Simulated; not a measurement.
# AlBH2 (singlet): PBE0, B3LYP, wB97M-V over a scan of the scale of all distances, cc-pVDZ

How well do these functionals follow the top wave-function level for AlBH2 (singlet) over a scan of the scale of all distances?

Computed with an electronic-structure code, Gaussian basis. Level: cc-pVDZ, all electrons in the functionals.

The runs, in order: PBE0, B3LYP, wB97M-V, at 0.872; 1.000; 1.099; 1.322; 1.503; 1.782; 2.018; 2.447.

13 further runs of the same task are left out: 1 for a mislabelled method, 10 that didn't finish, 2 set aside as unsound or not needed.

## (1) The system

The geometry derives from a PBE0/def2-TZVP stationary point (not a proven minimum). All distances are scaled together.

4 atoms, charge 0, spin multiplicity 1.

Atoms are counted from 1 here; the program's logs count them from 0.

Bond lengths: B1–Al2 2.240 Å, B1–H3 1.206 Å, B1–H4 1.206 Å. Angles: Al2–B1–H3 123.6°, Al2–B1–H4 123.6°, H3–B1–H4 112.9°.

No dispersion term is added; wB97M-V holds VV10 nonlocal correlation. B3LYP takes the VWN-RPA correlation.

The geometry shown and the zero of energy belong to the point 1.000. The yardstick, RCCSDT(Q), and other wave-function levels (R restricted, U unrestricted, valence and pair active spaces) come from earlier runs.

## (2) PBE0, 0.872

The input, in.yaml:

```yaml
crystal:
  periodic: [false, false, false]
  atoms:
    - {symbol: B, position_ang: [0.000000, 0.000000, 1.294733]}
    - {symbol: Al, position_ang: [0.000000, 0.000000, -0.658940]}
    - {symbol: H, position_ang: [0.000000, 0.876343, 1.876039]}
    - {symbol: H, position_ang: [0.000000, -0.876343, 1.876039]}
basis:
  gaussian: {orbitals: cc-pVDZ}
magnetization: {spin_polarized: true, initial_magnetization: 0}
hamiltonian: {xc: {name: PBE0}}
output: {orbitals: {seedname: orbitals}}
```

Command:

```sh
dft run in.yaml --threads 1 --pin off --events-out ev --progress --plain --max-ram 2393MiB
```

What it wrote (excerpt; [...] marks lines left out):

```text
Functional definition: PBE0
  name "PBE0"
  cite "Adamo & Barone, J. Chem. Phys. 110, 6158 (1999) doi:10.1063/1.478522"
  cite "Perdew, Burke & Ernzerhof, Phys. Rev. Lett. 77, 3865 (1996) doi:10.1103/PhysRevLett.77.3865"
  parent pbe
[...]
399 factors; integrals over basis functions are off by at most 7.0e-4 eV
[...]
mean field -7297.70378926 eV, -268.1856676939 hartree, gradient 1.0e-5 eV, S^2 0.825262; 12 other end points of the search recorded, 0 dependent functions left out
reference -7297.70381325 eV, -268.1856685754 hartree; 10, 10 occupied and 32, 32 virtual orbitals, 399 factors
Total energy: -7297.70381325 eV, -268.1856685754 hartree
```

It took 8 s on 1 thread of Arm Neoverse V2, shared host.

From the report: ⟨S²⟩ of the determinant 0.825 (pure singlet: 0.00). The determinant is far from a pure spin state, so its energy mixes those of several spin states (harmless only where they are near-degenerate, as at dissociation).

## (3) PBE0, 1.000

The input, in.yaml:

```yaml
crystal:
  periodic: [false, false, false]
  atoms:
    - {symbol: B, position_ang: [0.000000, 0.000000, 1.484785]}
    - {symbol: Al, position_ang: [0.000000, 0.000000, -0.755666]}
    - {symbol: H, position_ang: [0.000000, 1.004980, 2.151421]}
    - {symbol: H, position_ang: [0.000000, -1.004980, 2.151421]}
basis:
  gaussian: {orbitals: cc-pVDZ}
magnetization: {spin_polarized: true, initial_magnetization: 0}
hamiltonian: {xc: {name: PBE0}}
output: {orbitals: {seedname: orbitals}}
```

Same command.

What it wrote (excerpt; [...] marks lines left out):

```text
Functional definition: PBE0
  name "PBE0"
  cite "Adamo & Barone, J. Chem. Phys. 110, 6158 (1999) doi:10.1063/1.478522"
  cite "Perdew, Burke & Ernzerhof, Phys. Rev. Lett. 77, 3865 (1996) doi:10.1103/PhysRevLett.77.3865"
  parent pbe
[...]
401 factors; integrals over basis functions are off by at most 9.1e-4 eV
[...]
mean field -7298.74072651 eV, -268.2237744351 hartree, gradient 4.8e-5 eV, S^2 0.475938; 8 other end points of the search recorded, 0 dependent functions left out
reference -7298.74075045 eV, -268.2237753147 hartree; 10, 10 occupied and 32, 32 virtual orbitals, 401 factors
Total energy: -7298.74075045 eV, -268.2237753147 hartree
```

Wall time 2.9 s (1 thread of Arm Neoverse V2, shared host).

From the report: ⟨S²⟩ of the determinant 0.476 (pure singlet: 0.00).

## (4) PBE0, 1.099

The input, in.yaml:

```yaml
crystal:
  periodic: [false, false, false]
  atoms:
    - {symbol: B, position_ang: [0.000000, 0.000000, 1.631779]}
    - {symbol: Al, position_ang: [0.000000, 0.000000, -0.830477]}
    - {symbol: H, position_ang: [0.000000, 1.104473, 2.364412]}
    - {symbol: H, position_ang: [0.000000, -1.104473, 2.364412]}
basis:
  gaussian: {orbitals: cc-pVDZ}
magnetization: {spin_polarized: true, initial_magnetization: 0}
hamiltonian: {xc: {name: PBE0}}
output: {forces: true, orbitals: {seedname: orbitals}}
```

Same command.

What it wrote:

```text
Functional definition: PBE0
  name "PBE0"
  cite "Adamo & Barone, J. Chem. Phys. 110, 6158 (1999) doi:10.1063/1.478522"
  cite "Perdew, Burke & Ernzerhof, Phys. Rev. Lett. 77, 3865 (1996) doi:10.1103/PhysRevLett.77.3865"
  parent pbe
  parameter a = 0.25
  parameter kappa = 0.804
  parameter beta = 0.06672455060314922
  exchange = (1 - a)*pbe_x(kappa = kappa, mu = beta*pi^2/3) + a*exact_x
  correlation = pbe_c(beta = beta)
401 factors; integrals over basis functions are off by at most 1.1e-3 eV
mean field evaluation 1: about -7297.1876 eV, gradient 1.0e1 eV
mean field evaluation 2: about -7297.3424 eV, gradient 9.9e0 eV
mean field evaluation 4: about -7298.3065 eV, gradient 5.7e-1 eV
mean field evaluation 8: about -7298.3434 eV, gradient 2.4e-2 eV
mean field evaluation 16: about -7298.3496 eV, gradient 1.6e-1 eV
mean field evaluation 32: about -7298.3434 eV, gradient 1.0e-2 eV
mean field -7298.35017485 eV, -268.2094219262 hartree, gradient 1.6e-6 eV, S^2 0.173729; 5 other end points of the search recorded, 0 dependent functions left out
the calculation of the forces begins
reference -7298.35019877 eV, -268.2094228053 hartree; 10, 10 occupied and 32, 32 virtual orbitals, 401 factors
Total energy: -7298.35019877 eV, -268.2094228053 hartree
Atom 0 at     0.000000     0.000000     1.631779 Å, force     0.000000    -0.000000     0.950629 eV/Å
Atom 1 at     0.000000     0.000000    -0.830477 Å, force    -0.000000     0.000000     1.129862 eV/Å
Atom 2 at     0.000000     1.104473     2.364412 Å, force    -0.000000    -1.534981    -1.040245 eV/Å
Atom 3 at     0.000000    -1.104473     2.364412 Å, force    -0.000000     1.534981    -1.040245 eV/Å
Dipole moment:     0.000000    -0.000000    -0.166197 e Å
```

Wall time 3.7 s (1 thread of Arm Neoverse V2, shared host).

From the report: ⟨S²⟩ of the determinant 0.174 (pure singlet: 0.00).

From 1.000: +9.0 kcal/mol.

## (5) PBE0, 1.322

The input, in.yaml:

```yaml
crystal:
  periodic: [false, false, false]
  atoms:
    - {symbol: B, position_ang: [0.000000, 0.000000, 1.962886]}
    - {symbol: Al, position_ang: [0.000000, 0.000000, -0.998990]}
    - {symbol: H, position_ang: [0.000000, 1.328584, 2.844179]}
    - {symbol: H, position_ang: [0.000000, -1.328584, 2.844179]}
basis:
  gaussian: {orbitals: cc-pVDZ}
magnetization: {spin_polarized: true, initial_magnetization: 0}
hamiltonian: {xc: {name: PBE0}}
output: {orbitals: {seedname: orbitals}}
```

Same command.

What it wrote (excerpt; [...] marks lines left out):

```text
Functional definition: PBE0
  name "PBE0"
  cite "Adamo & Barone, J. Chem. Phys. 110, 6158 (1999) doi:10.1063/1.478522"
  cite "Perdew, Burke & Ernzerhof, Phys. Rev. Lett. 77, 3865 (1996) doi:10.1103/PhysRevLett.77.3865"
  parent pbe
[...]
403 factors; integrals over basis functions are off by at most 9.8e-4 eV
[...]
mean field -7296.04247352 eV, -268.1246154666 hartree, gradient 5.2e-6 eV, S^2 0.000000; 3 other end points of the search recorded, 0 dependent functions left out
reference -7296.04249907 eV, -268.1246164057 hartree; 10, 10 occupied and 32, 32 virtual orbitals, 403 factors
Total energy: -7296.04249907 eV, -268.1246164057 hartree
```

Wall time 1.9 s (1 thread of Arm Neoverse V2, shared host).

From the report: ⟨S²⟩ of the determinant 0.000 (pure singlet: 0.00).

From 1.000: +62.2 kcal/mol.

The fields below are evaluated on a grid from the run's orbitals.

Frontier orbitals at PBE0/cc-pVDZ (alpha spin), with the share of their density that lies nearest to each atom:

| orbital | energy (eV) | lies on |
| --- | --- | --- |
| HOMO-1 | -7.63 | H3, H4 about 38 % each; B1 23 % |
| HOMO | -5.33 | B1 43 %; Al2 37 %; H3, H4 about 10 % each |
| LUMO | -2.54 | Al2 78 %; B1 18 % |

ELF in a plane through or near 4 of the atoms.

Ten even steps from ' ' (0.00) to '@' (1.00):
```
                                                        
                                                        
                              ..::::..                  
                            ..**@@@@%%==..              
      ..::::..              --@@@@@@@@%%==              
  ..--**%%%%**--..      ..::++@@@@@@@@@@%%..            
  ++%%@@@@@@%%**==::::----==##@@@@@@@@@@@@::            
--%%@@@@@@@@**====****######%%@@@@@@@@@@##::            
++@@@@@@@@==....  **%%@@@@%%**%%@@@@%%++::              
**@@@@@@**..####++--@@@@@@======##**--..                
**@@@@@@**..##%%++--@@@@@@==++--##**--..                
++@@@@@@@@==::::..++%%@@@@##++##@@@@%%++::              
--%%@@@@@@@@++--==****######%%@@@@@@@@@@##::            
  ++%%@@@@@@%%**==::::----==##@@@@@@@@@@@@--            
  ..--**%%%%**--..      ..::++@@@@@@@@@@%%..            
      ..::::..              --@@@@@@@@%%==              
                            ..**@@@@%%==..              
                              ..::--..                  
                                                        
                                                        
```
The map spans 10.5 Å across and 7.9 Å up, centred on the molecule. Atoms in the plane (x, y in Å): B1 (0.3, 0.0), Al2 (-2.7, 0.0), H3 (1.2, 1.3), H4 (1.2, -1.3).

log10 of the density (e/Å³) in the same plane.

Values, 10 rows by 14 columns:
```
-4.0 -4.0 -4.0 -4.0 -4.0 -4.0 -4.0 -4.0 -4.0 -4.0 -4.0 -4.0 -4.0 -4.0
-4.0 -3.7 -3.4 -3.4 -3.5 -3.5 -3.3 -2.9 -2.5 -2.7 -3.3 -4.0 -4.0 -4.0
-3.4 -2.9 -2.5 -2.4 -2.5 -2.6 -2.4 -1.9 -1.4 -1.6 -2.4 -3.6 -4.0 -4.0
-2.7 -2.1 -1.4 -1.3 -1.4 -1.6 -1.4 -0.9 -0.1 -0.7 -1.8 -3.1 -4.0 -4.0
-2.3 -1.6 -0.8 -0.2 -0.5 -0.9 -0.6 -0.2 -0.3 -0.9 -1.9 -3.1 -4.0 -4.0
-2.3 -1.5 -0.6  1.2  0.5 -0.7 -0.4  0.9 -0.4 -1.1 -2.0 -3.2 -4.0 -4.0
-2.5 -1.8 -1.0 -0.8 -1.0 -1.2 -1.0 -0.5 -0.1 -0.7 -1.8 -3.1 -4.0 -4.0
-3.0 -2.5 -1.9 -1.8 -1.9 -2.1 -1.9 -1.4 -0.6 -1.0 -2.0 -3.3 -4.0 -4.0
-3.7 -3.2 -2.8 -2.8 -2.9 -3.0 -2.7 -2.2 -1.8 -2.0 -2.7 -3.9 -4.0 -4.0
-4.0 -4.0 -3.9 -4.0 -4.0 -4.0 -4.0 -3.5 -3.2 -3.4 -3.9 -4.0 -4.0 -4.0
```
The map spans 10.5 Å across and 7.9 Å up, centred on the molecule. Atoms in the plane (x, y in Å): B1 (0.3, 0.0), Al2 (-2.7, 0.0), H3 (1.2, 1.3), H4 (1.2, -1.3).

On the surface of density 0.002 e/bohr³ the electrostatic potential runs from -1.24 to 2.26 V.

## (6) PBE0, 1.503

The input, in.yaml:

```yaml
crystal:
  periodic: [false, false, false]
  atoms:
    - {symbol: B, position_ang: [0.000000, 0.000000, 2.231632]}
    - {symbol: Al, position_ang: [0.000000, 0.000000, -1.135765]}
    - {symbol: H, position_ang: [0.000000, 1.510485, 3.233586]}
    - {symbol: H, position_ang: [0.000000, -1.510485, 3.233586]}
basis:
  gaussian: {orbitals: cc-pVDZ}
magnetization: {spin_polarized: true, initial_magnetization: 0}
hamiltonian: {xc: {name: PBE0}}
output: {orbitals: {seedname: orbitals}}
```

Same command.

What it wrote (excerpt; [...] marks lines left out):

```text
Functional definition: PBE0
  name "PBE0"
  cite "Adamo & Barone, J. Chem. Phys. 110, 6158 (1999) doi:10.1063/1.478522"
  cite "Perdew, Burke & Ernzerhof, Phys. Rev. Lett. 77, 3865 (1996) doi:10.1103/PhysRevLett.77.3865"
  parent pbe
[...]
405 factors; integrals over basis functions are off by at most 1.0e-3 eV
[...]
mean field -7293.88319443 eV, -268.0452634236 hartree, gradient 4.3e-6 eV, S^2 0.000000; 3 other end points of the search recorded, 0 dependent functions left out
reference -7293.88322227 eV, -268.0452644468 hartree; 10, 10 occupied and 32, 32 virtual orbitals, 405 factors
Total energy: -7293.88322227 eV, -268.0452644468 hartree
```

It took 2.2 s on 1 thread of Arm Neoverse V2, shared host.

From the report: ⟨S²⟩ of the determinant 0.000 (pure singlet: 0.00).

From 1.000: +112.0 kcal/mol.

## (7) PBE0, 1.782

The input, in.yaml:

```yaml
crystal:
  periodic: [false, false, false]
  atoms:
    - {symbol: B, position_ang: [0.000000, 0.000000, 2.645888]}
    - {symbol: Al, position_ang: [0.000000, 0.000000, -1.346596]}
    - {symbol: H, position_ang: [0.000000, 1.790874, 3.833833]}
    - {symbol: H, position_ang: [0.000000, -1.790874, 3.833833]}
basis:
  gaussian: {orbitals: cc-pVDZ}
magnetization: {spin_polarized: true, initial_magnetization: 0}
hamiltonian: {xc: {name: PBE0}}
output: {forces: true, orbitals: {seedname: orbitals}}
```

Same command.

What it wrote:

```text
Functional definition: PBE0
  name "PBE0"
  cite "Adamo & Barone, J. Chem. Phys. 110, 6158 (1999) doi:10.1063/1.478522"
  cite "Perdew, Burke & Ernzerhof, Phys. Rev. Lett. 77, 3865 (1996) doi:10.1103/PhysRevLett.77.3865"
  parent pbe
  parameter a = 0.25
  parameter kappa = 0.804
  parameter beta = 0.06672455060314922
  exchange = (1 - a)*pbe_x(kappa = kappa, mu = beta*pi^2/3) + a*exact_x
  correlation = pbe_c(beta = beta)
403 factors; integrals over basis functions are off by at most 8.6e-4 eV
mean field evaluation 1: about -7288.2646 eV, gradient 1.1e1 eV
mean field evaluation 2: about -7226.7115 eV, gradient 3.7e1 eV
mean field evaluation 4: about -7291.0715 eV, gradient 2.1e0 eV
mean field evaluation 8: about -7291.1310 eV, gradient 4.1e-2 eV
mean field evaluation 16: about -7291.1310 eV, gradient 6.2e-5 eV
mean field evaluation 32: about -7291.3100 eV, gradient 7.5e-6 eV
mean field evaluation 64: about -7291.0408 eV, gradient 2.2e0 eV
mean field -7291.30998745 eV, -267.9506998113 hartree, gradient 3.8e-6 eV, S^2 0.680497; 6 other end points of the search recorded, 0 dependent functions left out
the calculation of the forces begins
reference -7291.31001967 eV, -267.9507009955 hartree; 10, 10 occupied and 32, 32 virtual orbitals, 403 factors
Total energy: -7291.31001967 eV, -267.9507009955 hartree
Atom 0 at     0.000000     0.000000     2.645888 Å, force    -0.000000    -0.000000     1.892766 eV/Å
Atom 1 at     0.000000     0.000000    -1.346596 Å, force     0.000000     0.000000     0.597268 eV/Å
Atom 2 at     0.000000     1.790874     3.833833 Å, force     0.000000    -1.881836    -1.245017 eV/Å
Atom 3 at     0.000000    -1.790874     3.833833 Å, force     0.000000     1.881836    -1.245017 eV/Å
Dipole moment:    -0.000000    -0.000000    -1.436362 e Å
```

Wall time 5.5 s (1 thread of Arm Neoverse V2, shared host).

From the report: ⟨S²⟩ of the determinant 0.680 (pure singlet: 0.00). The determinant is far from a pure spin state, so its energy mixes those of several spin states (harmless only where they are near-degenerate, as at dissociation).

From 1.000: +171.4 kcal/mol.

## (8) PBE0, 2.018

The input, in.yaml:

```yaml
crystal:
  periodic: [false, false, false]
  atoms:
    - {symbol: B, position_ang: [0.000000, 0.000000, 2.996297]}
    - {symbol: Al, position_ang: [0.000000, 0.000000, -1.524933]}
    - {symbol: H, position_ang: [0.000000, 2.028050, 4.341568]}
    - {symbol: H, position_ang: [0.000000, -2.028050, 4.341568]}
basis:
  gaussian: {orbitals: cc-pVDZ}
magnetization: {spin_polarized: true, initial_magnetization: 0}
hamiltonian: {xc: {name: PBE0}}
output: {forces: true, orbitals: {seedname: orbitals}}
```

Same command.

What it wrote:

```text
Functional definition: PBE0
  name "PBE0"
  cite "Adamo & Barone, J. Chem. Phys. 110, 6158 (1999) doi:10.1063/1.478522"
  cite "Perdew, Burke & Ernzerhof, Phys. Rev. Lett. 77, 3865 (1996) doi:10.1103/PhysRevLett.77.3865"
  parent pbe
  parameter a = 0.25
  parameter kappa = 0.804
  parameter beta = 0.06672455060314922
  exchange = (1 - a)*pbe_x(kappa = kappa, mu = beta*pi^2/3) + a*exact_x
  correlation = pbe_c(beta = beta)
399 factors; integrals over basis functions are off by at most 1.3e-3 eV
mean field evaluation 1: about -7285.4213 eV, gradient 1.4e1 eV
mean field evaluation 2: about -7226.8462 eV, gradient 3.3e1 eV
mean field evaluation 4: about -7289.1600 eV, gradient 4.9e0 eV
mean field evaluation 8: about -7289.4787 eV, gradient 3.8e-1 eV
mean field evaluation 16: about -7289.4823 eV, gradient 1.6e-4 eV
mean field evaluation 32: about -7289.4732 eV, gradient 6.9e-1 eV
mean field evaluation 64: about -7289.8931 eV, gradient 7.2e-4 eV
mean field evaluation 96: about -7289.8930 eV, gradient 6.0e-3 eV
mean field evaluation 128: about -7289.8723 eV, gradient 8.2e-1 eV
mean field evaluation 160: about -7289.8931 eV, gradient 6.0e-5 eV
mean field evaluation 192: about -7289.8782 eV, gradient 5.0e-1 eV
mean field evaluation 224: about -7289.5137 eV, gradient 2.0e0 eV
mean field -7290.10348746 eV, -267.9063617545 hartree, gradient 5.2e-6 eV, S^2 1.218358; 15 other end points of the search recorded, 0 dependent functions left out
the calculation of the forces begins
reference -7290.10352292 eV, -267.9063630576 hartree; 10, 10 occupied and 32, 32 virtual orbitals, 399 factors
Total energy: -7290.10352292 eV, -267.9063630576 hartree
Atom 0 at     0.000000     0.000000     2.996297 Å, force     0.000000    -0.000000     1.176413 eV/Å
Atom 1 at     0.000000     0.000000    -1.524933 Å, force    -0.000000    -0.000000     0.310155 eV/Å
Atom 2 at     0.000000     2.028050     4.341568 Å, force    -0.000000    -0.991404    -0.743284 eV/Å
Atom 3 at     0.000000    -2.028050     4.341568 Å, force    -0.000000     0.991404    -0.743284 eV/Å
Dipole moment:    -0.000000    -0.000000    -1.225697 e Å
```

Run time: 12 s. Hardware: 1 thread of Arm Neoverse V2, shared host.

From the report: ⟨S²⟩ of the determinant 1.218 (pure singlet: 0.00). The determinant is far from a pure spin state, so its energy mixes those of several spin states (harmless only where they are near-degenerate, as at dissociation).

From 1.000: +199.2 kcal/mol.

## (9) PBE0, 2.447

The input, in.yaml:

```yaml
crystal:
  periodic: [false, false, false]
  atoms:
    - {symbol: B, position_ang: [0.000000, 0.000000, 3.633270]}
    - {symbol: Al, position_ang: [0.000000, 0.000000, -1.849114]}
    - {symbol: H, position_ang: [0.000000, 2.459186, 5.264528]}
    - {symbol: H, position_ang: [0.000000, -2.459186, 5.264528]}
basis:
  gaussian: {orbitals: cc-pVDZ}
magnetization: {spin_polarized: true, initial_magnetization: 0}
hamiltonian: {xc: {name: PBE0}}
output: {orbitals: {seedname: orbitals}}
```

The command is unchanged.

What it wrote (excerpt; [...] marks lines left out):

```text
Functional definition: PBE0
  name "PBE0"
  cite "Adamo & Barone, J. Chem. Phys. 110, 6158 (1999) doi:10.1063/1.478522"
  cite "Perdew, Burke & Ernzerhof, Phys. Rev. Lett. 77, 3865 (1996) doi:10.1103/PhysRevLett.77.3865"
  parent pbe
[...]
401 factors; integrals over basis functions are off by at most 4.7e-4 eV
[...]
mean field -7289.20748127 eV, -267.8734341346 hartree, gradient 4.4e-6 eV, S^2 1.783117; 14 other end points of the search recorded, 0 dependent functions left out
reference -7289.20752265 eV, -267.8734356552 hartree; 10, 10 occupied and 32, 32 virtual orbitals, 401 factors
Total energy: -7289.20752265 eV, -267.8734356552 hartree
```

Run time: 11 s. Hardware: 1 thread of Arm Neoverse V2, shared host.

From the report: ⟨S²⟩ of the determinant 1.783 (pure singlet: 0.00). The determinant is far from a pure spin state, so its energy mixes those of several spin states (harmless only where they are near-degenerate, as at dissociation).

From 1.000: +219.8 kcal/mol.

## (10) B3LYP, 0.872

The input, in.yaml:

```yaml
crystal:
  periodic: [false, false, false]
  atoms:
    - {symbol: B, position_ang: [0.000000, 0.000000, 1.294733]}
    - {symbol: Al, position_ang: [0.000000, 0.000000, -0.658940]}
    - {symbol: H, position_ang: [0.000000, 0.876343, 1.876039]}
    - {symbol: H, position_ang: [0.000000, -0.876343, 1.876039]}
basis:
  gaussian: {orbitals: cc-pVDZ}
magnetization: {spin_polarized: true, initial_magnetization: 0}
hamiltonian: {xc: {name: B3LYP}}
```

The command is unchanged.

What it wrote (excerpt; [...] marks lines left out):

```text
Functional definition: B3LYP
  name "B3LYP"
  cite "Stephens, Devlin, Chabalowski & Frisch, J. Phys. Chem. 98, 11623 (1994) doi:10.1021/j100096a001"
  cite "Becke, Phys. Rev. A 38, 3098 (1988) doi:10.1103/PhysRevA.38.3098"
  cite "Lee, Yang & Parr, Phys. Rev. B 37, 785 (1988) doi:10.1103/PhysRevB.37.785"
  cite "Vosko, Wilk & Nusair, Can. J. Phys. 58, 1200 (1980) doi:10.1139/p80-159"
[...]
399 factors; integrals over basis functions are off by at most 7.0e-4 eV
[...]
mean field -7302.64219871 eV, -268.3671508938 hartree, gradient 7.5e-6 eV, S^2 0.742275; 15 other end points of the search recorded, 0 dependent functions left out
reference -7302.64239738 eV, -268.3671581947 hartree; 10, 10 occupied and 32, 32 virtual orbitals, 399 factors
Total energy: -7302.64239738 eV, -268.3671581947 hartree
```

Run time: 8 s. Hardware: 1 thread of Arm Neoverse V2, shared host.

From the report: ⟨S²⟩ of the determinant 0.742 (pure singlet: 0.00). The determinant is far from a pure spin state, so its energy mixes those of several spin states (harmless only where they are near-degenerate, as at dissociation).

## (11) B3LYP, 1.000

The input, in.yaml:

```yaml
crystal:
  periodic: [false, false, false]
  atoms:
    - {symbol: B, position_ang: [0.000000, 0.000000, 1.484785]}
    - {symbol: Al, position_ang: [0.000000, 0.000000, -0.755666]}
    - {symbol: H, position_ang: [0.000000, 1.004980, 2.151421]}
    - {symbol: H, position_ang: [0.000000, -1.004980, 2.151421]}
basis:
  gaussian: {orbitals: cc-pVDZ}
magnetization: {spin_polarized: true, initial_magnetization: 0}
hamiltonian: {xc: {name: B3LYP}}
```

Same command.

What it wrote (excerpt; [...] marks lines left out):

```text
Functional definition: B3LYP
  name "B3LYP"
  cite "Stephens, Devlin, Chabalowski & Frisch, J. Phys. Chem. 98, 11623 (1994) doi:10.1021/j100096a001"
  cite "Becke, Phys. Rev. A 38, 3098 (1988) doi:10.1103/PhysRevA.38.3098"
  cite "Lee, Yang & Parr, Phys. Rev. B 37, 785 (1988) doi:10.1103/PhysRevB.37.785"
  cite "Vosko, Wilk & Nusair, Can. J. Phys. 58, 1200 (1980) doi:10.1139/p80-159"
[...]
401 factors; integrals over basis functions are off by at most 9.1e-4 eV
[...]
mean field -7303.71282835 eV, -268.4064958076 hartree, gradient 1.5e-5 eV, S^2 0.282767; 5 other end points of the search recorded, 0 dependent functions left out
reference -7303.71303242 eV, -268.4065033071 hartree; 10, 10 occupied and 32, 32 virtual orbitals, 401 factors
Total energy: -7303.71303242 eV, -268.4065033071 hartree
```

It took 2.7 s on 1 thread of Arm Neoverse V2, shared host.

From the report: ⟨S²⟩ of the determinant 0.283 (pure singlet: 0.00).

(Continued in part 2 of 3.)
